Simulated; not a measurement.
# C2H2S2: a spread of methods and bases

How do the results and run time of C2H2S2 respond when the settings are drawn wide?

The runs use an electronic-structure code, Gaussian basis; the settings change from run to run.

## 1. The geometry

The structure was relaxed beforehand with PBE0-D4 in a triple-zeta def2 set.

SMILES `S=C1CS1`, 6 atoms, charge 0, spin multiplicity 1.

Atoms are counted from 1 here; the program's logs count them from 0.

Bond lengths: S1–C2 1.594 Å, C2–C3 1.457 Å, C2–S4 1.719 Å, C3–S4 1.835 Å, C3–H5 1.086 Å, C3–H6 1.086 Å. Angles: S1–C2–C3 145.7°, S1–C2–S4 144.2°, C3–C2–S4 70.0°, C2–C3–S4 61.7°, C2–C3–H5 118.4°, C2–C3–H6 118.4°, S4–C3–H5 115.9°, S4–C3–H6 115.9°, H5–C3–H6 115.6°, C2–S4–C3 48.3°.

## 2. wB97X-V/pcseg-2

Set apart from the defaults: unrestricted orbitals, a grid of angular degree 47, relativity set to scalar, high accuracy.

Input file in.yaml:

```yaml
crystal:
  periodic: [false, false, false]
  atoms:
    - {symbol: S, position_ang: [-0.464369, -2.239972, 0.251558]}
    - {symbol: C, position_ang: [-0.393356, -0.677775, -0.056623]}
    - {symbol: C, position_ang: [0.399790, 0.538248, 0.063434]}
    - {symbol: S, position_ang: [-1.237041, 0.644796, -0.758410]}
    - {symbol: H, position_ang: [1.263897, 0.657516, -0.583442]}
    - {symbol: H, position_ang: [0.473279, 1.013188, 1.037282]}
basis:
  gaussian: {orbitals: pcseg-2, final_grid: {core_spheres: 20, valence_spheres: 16, degree: 47}}
magnetization: {spin_polarized: true, initial_magnetization: 0}
hamiltonian: {xc: {name: wB97X-V}, pseudopotentials: {relativity: scalar}}
accuracy: high
output: {forces: true}
```

Command:

```console
$ dft run in.yaml --threads 2 --pin off --events-out ev --progress --plain --max-ram 4352MiB
```

What it wrote:

```text
Functional definition: wB97X-V
  name "wB97X-V"
  cite "Mardirossian & Head-Gordon, Phys. Chem. Chem. Phys. 16, 9904 (2014) doi:10.1039/C3CP54374A"
  cite "Becke, J. Chem. Phys. 107, 8554 (1997) doi:10.1063/1.475007"
  cite "Vydrov & Van Voorhis, J. Chem. Phys. 133, 244103 (2010) doi:10.1063/1.3521275"
  parameter omega = 0.3/bohr
  parameter cx = 0.167
  parameter cx1 = 0.603
  parameter cx2 = 1.194
  parameter css0 = 0.556
  parameter css1 = -0.257
  parameter cos0 = 1.219
  parameter cos1 = -1.850
  parameter b = 6.0
  parameter c = 0.01
  exchange = spin_sum(e_x_unif_sr(omega)*poly(b97_u_x, 1 - cx, cx1, cx2)) + cx*exact_x_sr(omega) + exact_x_lr(omega)
  correlation = spin_sum(e_c_pw_same_spin*poly(b97_u_same, css0, css1))
      + integral(e_c_pw_opposite_spin*poly(b97_u_opposite, cos0, cos1)) + vv10(b, c)
2704 factors; integrals over basis functions are off by at most 3.9e-9 eV
360 factors; integrals over basis functions are off by at most 2.3e-9 eV
mean field evaluation 1: about -23825.7413 eV, gradient 1.8e1 eV
mean field evaluation 2: about -23826.2108 eV, gradient 1.6e1 eV
mean field evaluation 4: about -23827.3706 eV, gradient 1.1e0 eV
mean field evaluation 8: about -23827.5194 eV, gradient 6.8e-2 eV
mean field evaluation 16: about -23827.5195 eV, gradient 1.6e-4 eV
mean field -23827.51951454 eV, -875.6451912865 hartree, gradient 5.8e-8 eV, S^2 0.000000; 0 other end points of the search recorded, 0 dependent functions left out
the calculation of the forces begins
reference -23827.51951438 eV, -875.6451912806 hartree; 23, 23 occupied and 133, 133 virtual orbitals, 2704 factors
Total energy: -23827.51951438 eV, -875.6451912806 hartree
Relativity: scalar
Atom 0 at    -0.464369    -2.239972     0.251558 Å, force     0.007671     0.120937    -0.022812 eV/Å
Atom 1 at    -0.393356    -0.677775    -0.056623 Å, force    -0.133448    -0.190202    -0.023288 eV/Å
Atom 2 at     0.399790     0.538248     0.063434 Å, force     0.040218     0.206530    -0.025795 eV/Å
Atom 3 at    -1.237041     0.644796    -0.758410 Å, force     0.107230    -0.077864     0.069352 eV/Å
Atom 4 at     1.263897     0.657516    -0.583442 Å, force    -0.020065    -0.025551     0.020112 eV/Å
Atom 5 at     0.473279     1.013188     1.037282 Å, force    -0.001606    -0.033851    -0.017568 eV/Å
Dipole moment:     0.241859     0.457350     0.017619 e Å
```

Wall time 47 s (2 threads of Arm Neoverse V2, shared host); peak memory 0.97 GiB.

Largest force 0.234 eV/Å, dipole 2.49 D, ⟨S²⟩ 0.000.

## 3. r2SCAN/pcseg-2

Set apart from the defaults: a point charge of 1.00 e beside it, high accuracy.

Edit in.yaml of step 2 so:

```diff
@@ -10,5 +10,4 @@
 basis:
-  gaussian: {orbitals: pcseg-2, final_grid: {core_spheres: 20, valence_spheres: 16, degree: 47}}
-magnetization: {spin_polarized: true, initial_magnetization: 0}
-hamiltonian: {xc: {name: wB97X-V}, pseudopotentials: {relativity: scalar}}
+  gaussian: {orbitals: pcseg-2, point_charges: [{charge: 1.00, position_ang: [5.077, -0.411, -0.505]}]}
+hamiltonian: {xc: {name: r2SCAN}}
 accuracy: high
```

Same command.

What it wrote:

```text
Functional definition: r2SCAN
  name "r2SCAN"
  cite "Furness, Kaplan, Ning, Perdew & Sun, J. Phys. Chem. Lett. 11, 8208 (2020) doi:10.1021/acs.jpclett.0c02405"
  cite "Furness, Kaplan, Ning, Perdew & Sun, J. Phys. Chem. Lett. 11, 9248 (2020) doi:10.1021/acs.jpclett.0c03077"
  parent r2scan
  parameter k0 = 0.174
  parameter k1 = 0.065
  parameter a1 = 4.9479
  exchange = r2scan_x(k0 = k0, k1 = k1, a1 = a1)
  correlation = r2scan_c
2699 factors; integrals over basis functions are off by at most 3.9e-9 eV
mean field evaluation 1: about -23762.4113 eV, gradient 7.3e1 eV
mean field evaluation 2: about -23717.5551 eV, gradient 1.4e2 eV
mean field evaluation 4: about -23773.9925 eV, gradient 1.9e1 eV
mean field evaluation 8: about -23775.0523 eV, gradient 2.8e-1 eV
mean field evaluation 16: about -23775.0377 eV, gradient 2.1e-4 eV
mean field -23775.03772954 eV, -873.7165212613 hartree, gradient 6.3e-8 eV, S^2 0.000000; 0 other end points of the search recorded, 0 dependent functions left out
the calculation of the forces begins
reference -23775.03773029 eV, -873.7165212889 hartree; 23, 23 occupied and 133, 133 virtual orbitals, 2699 factors
Total energy: -23775.03773029 eV, -873.7165212889 hartree
Atom 0 at    -0.464369    -2.239972     0.251558 Å, force     0.065552    -0.277292     0.059695 eV/Å
Atom 1 at    -0.393356    -0.677775    -0.056623 Å, force    -0.051254     0.011653    -0.063547 eV/Å
Atom 2 at     0.399790     0.538248     0.063434 Å, force     0.066451     0.130078     0.154832 eV/Å
Atom 3 at    -1.237041     0.644796    -0.758410 Å, force    -0.118412     0.103974    -0.080169 eV/Å
Atom 4 at     1.263897     0.657516    -0.583442 Å, force     0.020220     0.055599    -0.065118 eV/Å
Atom 5 at     0.473279     1.013188     1.037282 Å, force     0.012541     0.027068    -0.014119 eV/Å
Dipole moment:    -0.008068     0.447758     0.001232 e Å
```

Run time: 15 s. Hardware: 2 threads of Arm Neoverse V2, shared host; peak memory 0.56 GiB.

Largest force 0.291 eV/Å, dipole 2.15 D.

## 4. B3LYP/def2-TZVPP

Edit in.yaml of step 3 so:

```diff
@@ -10,5 +10,4 @@
 basis:
-  gaussian: {orbitals: pcseg-2, point_charges: [{charge: 1.00, position_ang: [5.077, -0.411, -0.505]}]}
-hamiltonian: {xc: {name: r2SCAN}}
-accuracy: high
+  gaussian: {orbitals: def2-TZVPP}
+hamiltonian: {xc: {name: B3LYP}}
 output: {forces: true}
```

Launched as before.

What it wrote:

```text
Functional definition: B3LYP
  name "B3LYP"
  cite "Stephens, Devlin, Chabalowski & Frisch, J. Phys. Chem. 98, 11623 (1994) doi:10.1021/j100096a001"
  cite "Becke, Phys. Rev. A 38, 3098 (1988) doi:10.1103/PhysRevA.38.3098"
  cite "Lee, Yang & Parr, Phys. Rev. B 37, 785 (1988) doi:10.1103/PhysRevB.37.785"
  cite "Vosko, Wilk & Nusair, Can. J. Phys. 58, 1200 (1980) doi:10.1139/p80-159"
  parameter a0 = 0.2
  parameter ax = 0.72
  parameter ac = 0.81
  exchange = (1 - a0 - ax)*slater_x + ax*b88_x + a0*exact_x
  correlation = (1 - ac)*vwn_rpa_c + ac*lyp_c
1070 factors; their error is unknown
mean field evaluation 1: about -23770.6265 eV, gradient 5.8e1 eV
mean field evaluation 2: about -23749.8133 eV, gradient 1.0e2 eV
mean field evaluation 4: about -23778.1779 eV, gradient 9.1e0 eV
mean field evaluation 8: about -23778.3782 eV, gradient 1.9e-1 eV
mean field evaluation 16: about -23778.3864 eV, gradient 6.6e-4 eV
mean field -23778.38640100 eV, -873.8395826675 hartree, gradient 3.5e-5 eV, S^2 0.000000; 0 other end points of the search recorded, 0 dependent functions left out
the calculation of the forces begins
reference -23778.38662058 eV, -873.8395907372 hartree; 23, 23 occupied and 151, 151 virtual orbitals, 1070 factors
Total energy: -23778.38662058 eV, -873.8395907372 hartree
Atom 0 at    -0.464369    -2.239972     0.251558 Å, force    -0.002587    -0.293481     0.063128 eV/Å
Atom 1 at    -0.393356    -0.677775    -0.056623 Å, force     0.090637     0.003190     0.043580 eV/Å
Atom 2 at     0.399790     0.538248     0.063434 Å, force     0.362524     0.062365     0.163069 eV/Å
Atom 3 at    -1.237041     0.644796    -0.758410 Å, force    -0.432845     0.243325    -0.264583 eV/Å
Atom 4 at     1.263897     0.657516    -0.583442 Å, force    -0.041219     0.006854     0.063650 eV/Å
Atom 5 at     0.473279     1.013188     1.037282 Å, force     0.023489    -0.022253    -0.068843 eV/Å
Dipole moment:     0.215697     0.447823     0.006948 e Å
```

Wall time 3 s (2 threads of Arm Neoverse V2, shared host).

Largest force 0.563 eV/Å, dipole 2.39 D.

## 5. r2SCANh/def2-mTZVPP

This run has D3(BJ) with three-body dispersion, high accuracy.

Edit in.yaml of step 4 so:

```diff
@@ -10,4 +10,5 @@
 basis:
-  gaussian: {orbitals: def2-TZVPP}
-hamiltonian: {xc: {name: B3LYP}}
+  gaussian: {orbitals: def2-mTZVPP}
+hamiltonian: {xc: {name: r2SCANh}, dispersion: d3bjatm}
+accuracy: high
 output: {forces: true}
```

Launched as before.

What it wrote:

```text
Functional definition: r2SCANh
  name "r2SCANh"
  cite "Bursch, Neugebauer, Ehlert & Grimme, J. Chem. Phys. 156, 134105 (2022) doi:10.1063/5.0086040"
  cite "Furness, Kaplan, Ning, Perdew & Sun, J. Phys. Chem. Lett. 11, 8208 (2020) doi:10.1021/acs.jpclett.0c02405"
  cite "Furness, Kaplan, Ning, Perdew & Sun, J. Phys. Chem. Lett. 11, 9248 (2020) doi:10.1021/acs.jpclett.0c03077"
  parent r2scan
  parameter a = 0.1
  parameter k0 = 0.174
  parameter k1 = 0.065
  parameter a1 = 4.9479
  exchange = (1 - a)*r2scan_x(k0 = k0, k1 = k1, a1 = a1) + a*exact_x
  correlation = r2scan_c
1999 factors; integrals over basis functions are off by at most 3.8e-9 eV
mean field evaluation 1: about -23767.7439 eV, gradient 5.1e1 eV
mean field evaluation 2: about -23750.2570 eV, gradient 9.2e1 eV
mean field evaluation 4: about -23773.7423 eV, gradient 8.1e0 eV
mean field evaluation 8: about -23774.0081 eV, gradient 8.0e-1 eV
mean field evaluation 16: about -23774.0100 eV, gradient 7.6e-5 eV
mean field -23774.01004958 eV, -873.6787547192 hartree, gradient 3.8e-8 eV, S^2 0.000000; 0 other end points of the search recorded, 0 dependent functions left out
the calculation of the forces begins
reference -23774.01005011 eV, -873.6787547387 hartree; 23, 23 occupied and 79, 79 virtual orbitals, 1999 factors
Total energy: -23774.05386346 eV, -873.6803648496 hartree
Atom 0 at    -0.464369    -2.239972     0.251558 Å, force    -0.030877    -0.492589     0.093021 eV/Å
Atom 1 at    -0.393356    -0.677775    -0.056623 Å, force     0.249602     0.226029     0.072224 eV/Å
Atom 2 at     0.399790     0.538248     0.063434 Å, force     0.336183    -0.049846     0.174841 eV/Å
Atom 3 at    -1.237041     0.644796    -0.758410 Å, force    -0.530230     0.321185    -0.329176 eV/Å
Atom 4 at     1.263897     0.657516    -0.583442 Å, force    -0.018106     0.000203     0.006285 eV/Å
Atom 5 at     0.473279     1.013188     1.037282 Å, force    -0.006572    -0.004982    -0.017196 eV/Å
Dipole moment:     0.229729     0.462628     0.010544 e Å
```

Wall time 8.5 s (2 threads of Arm Neoverse V2, shared host).

Largest force 0.702 eV/Å, dipole 2.48 D.

## 6. wB97X-V/6-31++G**

Options: atoms shaken by 0.15 Å.

Input file in.yaml:

```yaml
crystal:
  periodic: [false, false, false]
  atoms:
    - {symbol: S, position_ang: [-0.667750, -2.175781, 0.162243]}
    - {symbol: C, position_ang: [-0.369311, -0.700453, 0.043995]}
    - {symbol: C, position_ang: [0.406160, 0.483470, 0.196013]}
    - {symbol: S, position_ang: [-1.106129, 0.760623, -0.769841]}
    - {symbol: H, position_ang: [1.153074, 0.771775, -0.488847]}
    - {symbol: H, position_ang: [0.553067, 1.219161, 0.939934]}
basis:
  gaussian: {orbitals: "6-31++G**"}
hamiltonian: {xc: {name: wB97X-V}}
output: {forces: true}
```

Same command.

What it wrote:

```text
Functional definition: wB97X-V
  name "wB97X-V"
  cite "Mardirossian & Head-Gordon, Phys. Chem. Chem. Phys. 16, 9904 (2014) doi:10.1039/C3CP54374A"
  cite "Becke, J. Chem. Phys. 107, 8554 (1997) doi:10.1063/1.475007"
  cite "Vydrov & Van Voorhis, J. Chem. Phys. 133, 244103 (2010) doi:10.1063/1.3521275"
  parameter omega = 0.3/bohr
  parameter cx = 0.167
  parameter cx1 = 0.603
  parameter cx2 = 1.194
  parameter css0 = 0.556
  parameter css1 = -0.257
  parameter cos0 = 1.219
  parameter cos1 = -1.850
  parameter b = 6.0
  parameter c = 0.01
  exchange = spin_sum(e_x_unif_sr(omega)*poly(b97_u_x, 1 - cx, cx1, cx2)) + cx*exact_x_sr(omega) + exact_x_lr(omega)
  correlation = spin_sum(e_c_pw_same_spin*poly(b97_u_same, css0, css1))
      + integral(e_c_pw_opposite_spin*poly(b97_u_opposite, cos0, cos1)) + vv10(b, c)
842 factors; integrals over basis functions are off by at most 7.6e-4 eV
244 factors; integrals over basis functions are off by at most 1.7e-5 eV
mean field evaluation 1: about -23768.3731 eV, gradient 2.6e1 eV
mean field evaluation 2: about -23768.9523 eV, gradient 2.1e1 eV
mean field evaluation 4: about -23770.0294 eV, gradient 1.5e0 eV
mean field evaluation 8: about -23770.1726 eV, gradient 8.1e-2 eV
mean field evaluation 16: about -23770.1727 eV, gradient 1.7e-4 eV
mean field -23770.17268661 eV, -873.5377342310 hartree, gradient 1.4e-5 eV, S^2 0.000000; 0 other end points of the search recorded, 0 dependent functions left out
the calculation of the forces begins
reference -23770.17268327 eV, -873.5377341084 hartree; 23, 23 occupied and 73, 73 virtual orbitals, 842 factors
Total energy: -23770.17268327 eV, -873.5377341084 hartree
Atom 0 at    -0.667750    -2.175781     0.162243 Å, force    -0.569163    -4.464115     0.698679 eV/Å
Atom 1 at    -0.369311    -0.700453     0.043995 Å, force    -0.270513     4.577280    -1.120873 eV/Å
Atom 2 at     0.406160     0.483470     0.196013 Å, force     0.548884     1.854009    -0.915299 eV/Å
Atom 3 at    -1.106129     0.760623    -0.769841 Å, force    -1.037686    -0.833548     0.107874 eV/Å
Atom 4 at     1.153074     0.771775    -0.488847 Å, force     1.751353    -0.997491    -0.979680 eV/Å
Atom 5 at     0.553067     1.219161     0.939934 Å, force    -0.422875    -0.136135     2.209299 eV/Å
Dipole moment:     0.346934     0.237839     0.120142 e Å
```

Wall time 6 s (2 threads of Arm Neoverse V2, shared host).

Largest force 4.720 eV/Å, dipole 2.10 D.

(Continued in part 2 of 2.)
